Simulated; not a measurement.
**SiP2+ (doublet): one geometry, many settings**

What do other methods and options give for SiP2+ (doublet) at this geometry, and how long do they take?

Computed with an electronic-structure code, Gaussian basis. Level: the settings change from run to run.

15 further runs of the same task are left out: 4 that didn't finish, 11 set aside as unsound or not needed. Runs told in other sessions of the task aren't counted.

### Step 1. The system

The geometry is a PBE0/def2-TZVP stationary point (not a proven minimum) of the parent state, kept for this charge and spin.

3 atoms, charge 1, spin multiplicity 2.

Atoms are counted from 1 here; the program's logs count them from 0.

Bond lengths: P1–P2 2.051 Å, P1–Si3 2.217 Å, P2–Si3 2.217 Å. Angles: P2–P1–Si3 62.5°, P1–P2–Si3 62.5°, P1–Si3–P2 55.1°.

Geometry (Å):

```xyz
3
P2Si
P     0.00000   -1.02529    0.61315
P     0.00000    1.02529    0.61315
Si    0.00000    0.00000   -1.35240
```

### Step 2. CCSD/cc-pVDZ

The input, in.yaml:

```yaml
crystal:
  periodic: [false, false, false]
  atoms:
    - {symbol: P, position_ang: [0.000000, -1.025294, 0.613145]}
    - {symbol: P, position_ang: [0.000000, 1.025294, 0.613145]}
    - {symbol: Si, position_ang: [0.000000, 0.000000, -1.352400]}
basis:
  gaussian: {orbitals: cc-pVDZ, point_charges: [{charge: -1.00, position_ang: [2.889, 0.234, -0.214]}]}
total_charge: 1
magnetization: {spin_polarized: true, initial_magnetization: 1}
hamiltonian: {xc: {name: PBE}}
correlation: {method: ccsd, electrons: outside_noble_gas}
```

Run with:

```
$ dft run in.yaml --threads 1 --pin off --events-out ev --progress --plain --max-ram 2393MiB
```

Log:

```text
Functional definition: PBE
  name "PBE"
  cite "Perdew, Burke & Ernzerhof, Phys. Rev. Lett. 77, 3865 (1996) doi:10.1103/PhysRevLett.77.3865"
  parent pbe
  parameter kappa = 0.804
  parameter beta = 0.06672455060314922
  exchange = pbe_x(kappa = kappa, mu = beta*pi^2/3)
  correlation = pbe_c(beta = beta)
570 factors; integrals over basis functions are off by at most 1.2e-3 eV
mean field evaluation 1: about -26432.8729 eV, gradient 2.4e1 eV
mean field evaluation 2: about -26432.8694 eV, gradient 2.4e1 eV
mean field evaluation 4: about -26436.7118 eV, gradient 1.3e1 eV
mean field evaluation 8: about -26438.2204 eV, gradient 4.4e-1 eV
mean field evaluation 16: about -26438.2209 eV, gradient 4.3e-3 eV
mean field evaluation 32: about -26438.2201 eV, gradient 4.9e-2 eV
mean field evaluation 64: about -26421.3675 eV, gradient 2.3e1 eV
mean field -26438.22085966 eV, -971.5866961229 hartree, gradient 7.6e-6 eV, S^2 0.753427; 5 other end points of the search recorded, 0 dependent functions left out
15 core orbitals not correlated: weight in the atoms' cores, before any rotation towards them, 1.000 or more for the frozen orbitals, at most 0.000 for the correlated occupied ones
reference -26401.82508564 eV, -970.2491760976 hartree; 7, 6 occupied and 32, 33 virtual orbitals, 570 factors
second order -8.32464897 eV of doubles, -0.35899936 eV of singles
cycle   1  -8.43026208 eV  change    2.5e-1 eV  update   1.1e-1
cycle   2  -8.82157231 eV  change   -3.9e-1 eV  update   3.9e-2
cycle   3  -8.91296016 eV  change   -9.1e-2 eV  update   1.4e-2
cycle   4  -8.91729469 eV  change   -4.3e-3 eV  update   3.8e-3
cycle   5  -8.91760680 eV  change   -3.1e-4 eV  update   1.5e-3
cycle   6  -8.91726389 eV  change    3.4e-4 eV  update   5.8e-4
cycle   7  -8.91735135 eV  change   -8.7e-5 eV  update   2.3e-4
cycle   8  -8.91743091 eV  change   -8.0e-5 eV  update   1.0e-4
cycle   9  -8.91740341 eV  change    2.8e-5 eV  update   6.4e-5
cycle  10  -8.91739419 eV  change    9.2e-6 eV  update   5.6e-5
cycle  11  -8.91741106 eV  change   -1.7e-5 eV  update   4.8e-5
cycle  12  -8.91738182 eV  change    2.9e-5 eV  update   3.5e-5
cycle  13  -8.91741397 eV  change   -3.2e-5 eV  update   1.7e-5
cycle  14  -8.91740208 eV  change    1.2e-5 eV  update   8.0e-6
Total energy: -26410.74248772 eV, -970.5768845796 hartree
```

Wall time 7 s (1 thread of Arm Neoverse V1, shared host).

From the report: ⟨S²⟩ of the determinant 0.753 (pure doublet: 0.75); correlation -8.9174 eV; T1 0.017; largest double amplitude 0.12. The orbitals are Kohn-Sham ones, so correlation energy and T1 don't compare with those on Hartree-Fock orbitals.

### Step 3. BCCD(T) on ROHF/def2-SVP

The input, in.yaml:

```yaml
crystal:
  periodic: [false, false, false]
  atoms:
    - {symbol: P, position_ang: [0.000000, -1.025294, 0.613145]}
    - {symbol: P, position_ang: [0.000000, 1.025294, 0.613145]}
    - {symbol: Si, position_ang: [0.000000, 0.000000, -1.352400]}
basis:
  gaussian: {orbitals: def2-SVP}
total_charge: 1
magnetization: {spin_polarized: false, initial_magnetization: 1}
hamiltonian: {pseudopotentials: {relativity: none}}
correlation: {method: bccd_t, electrons: outside_noble_gas}
accuracy: high
```

Launched as before.

Log:

```text
Functional definition: HF
  name "HF"
  cite "Fock, Z. Phys. 61, 126 (1930) doi:10.1007/BF01340294"
  parent pbe
  exchange = exact_x
  correlation = 0
975 factors; integrals over basis functions are off by at most 3.5e-9 eV
mean field evaluation 1: about -26388.1863 eV, gradient 9.7e0 eV
mean field evaluation 2: about -26388.2048 eV, gradient 9.6e0 eV
mean field evaluation 4: about -26388.6683 eV, gradient 1.4e0 eV
mean field evaluation 8: about -26388.6823 eV, gradient 1.7e-4 eV
mean field evaluation 16: about -26388.6513 eV, gradient 1.4e0 eV
mean field evaluation 32: about -26388.6823 eV, gradient 7.9e-8 eV
mean field evaluation 64: about -26388.6604 eV, gradient 1.1e0 eV
mean field evaluation 96: about -26388.3779 eV, gradient 1.4e-1 eV
mean field evaluation 128: about -26384.5261 eV, gradient 5.0e-1 eV
mean field evaluation 160: about -26386.0822 eV, gradient 7.2e-3 eV
mean field evaluation 192: about -26387.2649 eV, gradient 2.8e-1 eV
mean field -26388.68226476 eV, -969.7661863385 hartree, gradient 1.0e-8 eV, S^2 0.750000; 14 other end points of the search recorded, 0 dependent functions left out
mean field evaluation 224: about -26388.1884 eV, gradient 7.6e0 eV
mean field evaluation 256: about -26388.1835 eV, gradient 3.6e0 eV
mean field evaluation 288: about -26386.9432 eV, gradient 1.5e0 eV
determinant -26388.68226476 eV, -969.7661863385 hartree, with singles and doubles -26397.29549947 eV, -970.0827168758 hartree
determinant -26388.37725193 eV, -969.7549773240 hartree, with singles and doubles -26396.76913481 eV, -970.0633733315 hartree
determinant -26387.26416068 eV, -969.7140719749 hartree, with singles and doubles -26395.31190277 eV, -970.0098210420 hartree
determinant -26386.08219433 eV, -969.6706355127 hartree, with singles and doubles -26394.85291723 eV, -969.9929536343 hartree
determinant -26384.54147097 eV, -969.6140149737 hartree, with singles and doubles -26393.50376076 eV, -969.9433730486 hartree
determinant -26388.68226476 eV, -969.7661863385 hartree, with singles and doubles -26397.29528734 eV, -970.0827090805 hartree
determinant -26388.37725193 eV, -969.7549773240 hartree, with singles and doubles -26396.77502491 eV, -970.0635897887 hartree
mean field evaluation 320: about -26388.5432 eV, gradient 4.6e0 eV
15 core orbitals not correlated: weight in the atoms' cores, before any rotation towards them, 1.000 or more for the frozen orbitals, at most 0.000 for the correlated occupied ones
reference -26388.68226476 eV, -969.7661863385 hartree; 7, 6 occupied and 32, 33 virtual orbitals, 975 factors
second order -7.83252018 eV of doubles, -0.08290993 eV of singles
cycle   1  -8.59554511 eV  change    1.7e-2 eV  update   5.6e-3
cycle   2  -8.59951134 eV  change   -4.0e-3 eV  update   1.7e-3
cycle   3  -8.59715871 eV  change    2.4e-3 eV  update   8.5e-4
cycle   4  -8.59724839 eV  change   -9.0e-5 eV  update   3.3e-4
cycle   5  -8.59729975 eV  change   -5.1e-5 eV  update   1.1e-4
cycle   6  -8.59731603 eV  change   -1.6e-5 eV  update   4.3e-5
cycle   7  -8.59731093 eV  change    5.1e-6 eV  update   1.7e-5
cycle   8  -8.59730360 eV  change    7.3e-6 eV  update   6.4e-6
cycle   9  -8.59730592 eV  change   -2.3e-6 eV  update   2.2e-6
cycle  10  -8.59730544 eV  change    4.8e-7 eV  update   8.5e-7
cycle  11  -8.59730595 eV  change   -5.1e-7 eV  update   3.4e-7
cycle  12  -8.59730576 eV  change    1.8e-7 eV  update   1.3e-7
cycle  13  -8.59730570 eV  change    6.3e-8 eV  update   5.9e-8
cycle  14  -8.59730567 eV  change    3.6e-8 eV  update   4.0e-8
cycle  15  -8.59730516 eV  change    5.0e-7 eV  update   1.8e-7
cycle  16  -8.59730523 eV  change   -6.1e-8 eV  update   6.7e-8
cycle  17  -8.59730514 eV  change    8.6e-8 eV  update   2.8e-8
cycle  18  -8.59730514 eV  change  -7.9e-10 eV  update   1.1e-8
cycle  19  -8.59730514 eV  change    1.5e-9 eV  update   3.8e-9
cycle  20  -8.59730514 eV  change   6.3e-10 eV  update   1.6e-9
perturbative correction -0.55362998 eV, -0.0203455265 hartree
Total energy: -26397.83319987 eV, -970.1024770013 hartree
```

Wall time 18 s (1 thread of Arm Neoverse V1, shared host).

From the report: correlation -9.1509 eV; largest double amplitude 0.12.

### Step 4. BCCD on ROHF/cc-pVDZ

The input, in.yaml:

```yaml
crystal:
  periodic: [false, false, false]
  atoms:
    - {symbol: P, position_ang: [0.000000, -1.025294, 0.613145]}
    - {symbol: P, position_ang: [0.000000, 1.025294, 0.613145]}
    - {symbol: Si, position_ang: [0.000000, 0.000000, -1.352400]}
basis:
  gaussian: {orbitals: cc-pVDZ}
total_charge: 1
magnetization: {spin_polarized: false, initial_magnetization: 1}
correlation: {method: bccd, electrons: outside_noble_gas}
```

The command is unchanged.

Log:

```text
Functional definition: HF
  name "HF"
  cite "Fock, Z. Phys. 61, 126 (1930) doi:10.1007/BF01340294"
  parent pbe
  exchange = exact_x
  correlation = 0
570 factors; integrals over basis functions are off by at most 1.2e-3 eV
mean field evaluation 1: about -26396.2352 eV, gradient 1.0e1 eV
mean field evaluation 2: about -26396.8142 eV, gradient 1.0e1 eV
mean field evaluation 4: about -26397.3525 eV, gradient 1.6e0 eV
mean field evaluation 8: about -26397.3730 eV, gradient 1.2e-1 eV
mean field evaluation 16: about -26397.3637 eV, gradient 5.7e-1 eV
mean field evaluation 32: about -26396.6688 eV, gradient 4.0e0 eV
mean field evaluation 64: about -26390.4258 eV, gradient 2.0e1 eV
mean field evaluation 96: about -26397.3708 eV, gradient 1.1e-1 eV
mean field evaluation 128: about -26397.3698 eV, gradient 1.1e-1 eV
mean field evaluation 160: about -26397.3640 eV, gradient 3.4e-1 eV
mean field evaluation 192: about -26397.3704 eV, gradient 1.8e-1 eV
mean field evaluation 224: about -26397.0364 eV, gradient 2.9e-2 eV
mean field evaluation 256: about -26393.2271 eV, gradient 6.9e-3 eV
mean field evaluation 288: about -26390.5506 eV, gradient 1.2e0 eV
mean field evaluation 320: about -26389.3953 eV, gradient 2.6e1 eV
mean field evaluation 352: about -26397.0356 eV, gradient 8.0e-2 eV
mean field evaluation 384: about -26394.7657 eV, gradient 4.4e-2 eV
mean field evaluation 416: about -26393.1223 eV, gradient 1.3e0 eV
mean field evaluation 448: about -26395.7096 eV, gradient 4.3e0 eV
mean field evaluation 480: about -26394.7658 eV, gradient 6.5e-3 eV
mean field evaluation 512: about -26395.6055 eV, gradient 4.2e0 eV
mean field evaluation 544: about -26393.4327 eV, gradient 2.1e0 eV
mean field evaluation 576: about -26393.2271 eV, gradient 3.1e-6 eV
mean field -26397.37321532 eV, -970.0855728809 hartree, gradient 2.7e-6 eV, S^2 0.750000; 17 other end points of the search recorded, 0 dependent functions left out
mean field evaluation 608: about -26397.5417 eV, gradient 1.6e-1 eV
mean field evaluation 640: about -26397.5356 eV, gradient 5.6e-1 eV
mean field evaluation 672: about -26397.1704 eV, gradient 7.5e-3 eV
mean field evaluation 704: about -26396.2900 eV, gradient 1.9e0 eV
determinant -26397.37321532 eV, -970.0855728809 hartree, with singles and doubles -26406.00655526 eV, -970.4028422717 hartree
determinant -26397.37320698 eV, -970.0855725743 hartree, with singles and doubles -26406.00715992 eV, -970.4028644926 hartree
determinant -26397.03574365 eV, -970.0731710257 hartree, with singles and doubles -26405.46986563 eV, -970.3831192916 hartree
determinant -26395.94863664 eV, -970.0332205800 hartree, with singles and doubles -26404.01643002 eV, -970.3297065183 hartree
determinant -26394.76575285 eV, -969.9897504025 hartree, with singles and doubles -26403.57240766 eV, -970.3133889972 hartree
determinant -26393.22707111 eV, -969.9332048915 hartree, with singles and doubles -26402.22230562 eV, -970.2637736626 hartree
determinant -26397.37321532 eV, -970.0855728809 hartree, with singles and doubles -26406.00693988 eV, -970.4028564063 hartree
determinant -26397.37320698 eV, -970.0855725743 hartree, with singles and doubles -26406.00692276 eV, -970.4028557772 hartree
determinant -26397.03574365 eV, -970.0731710257 hartree, with singles and doubles -26405.47589412 eV, -970.3833408346 hartree
15 core orbitals not correlated: weight in the atoms' cores, before any rotation towards them, 1.000 or more for the frozen orbitals, at most 0.000 for the correlated occupied ones
reference -26397.37320698 eV, -970.0855725743 hartree; 7, 6 occupied and 32, 33 virtual orbitals, 570 factors
second order -7.86534657 eV of doubles, -0.08498446 eV of singles
cycle   1  -8.61730617 eV  change    1.6e-2 eV  update   5.1e-3
cycle   2  -8.62202371 eV  change   -4.7e-3 eV  update   1.7e-3
cycle   3  -8.61962652 eV  change    2.4e-3 eV  update   8.4e-4
cycle   4  -8.61967137 eV  change   -4.5e-5 eV  update   3.2e-4
cycle   5  -8.61973414 eV  change   -6.3e-5 eV  update   1.0e-4
cycle   6  -8.61974282 eV  change   -8.7e-6 eV  update   3.8e-5
cycle   7  -8.61973343 eV  change    9.4e-6 eV  update   1.6e-5
Total energy: -26405.99294041 eV, -970.4023419351 hartree
```

It took 15 s on 1 thread of Arm Neoverse V1, shared host.

From the report: correlation -8.6197 eV; largest double amplitude 0.11.

[end of part 1 of 2]
